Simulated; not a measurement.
**Question.** MgF$_{2}$ (rutile, P4_2/mnm) is relaxed with DFT-PBE with PAW potentials. What lattice parameters of the conventional cell result?

**Answer.** a = 4.699 Å, c = 3.094 Å.

**Question.** Give the free coordinates with the occupied sites.

**Answer.** In one choice of origin and axes:

```tsv
atom	site	symmetry	x	y	z
Mg	2a	m.mm	0.0000	0.0000	0.0000
F	4f	m.2m	0.3036	0.3036	0.0000
```

**Question.** Is it a metal or does it have a gap at this level?

**Answer.** A gap of 6.83 eV, direct.

Measured, for comparison: gap (eV) 12.40 [temperature not stated; as given in Andrés Aguado, Andrés Ayuela, José M. López et al., Journal of the Physical Society of Japan (1999), arXiv:cond-mat/9901145] against 6.83. The calculation is for a static lattice.

The PBE relaxation kept the symmetry of its start.

Potentials: the earlier of the program's two PAW sets.
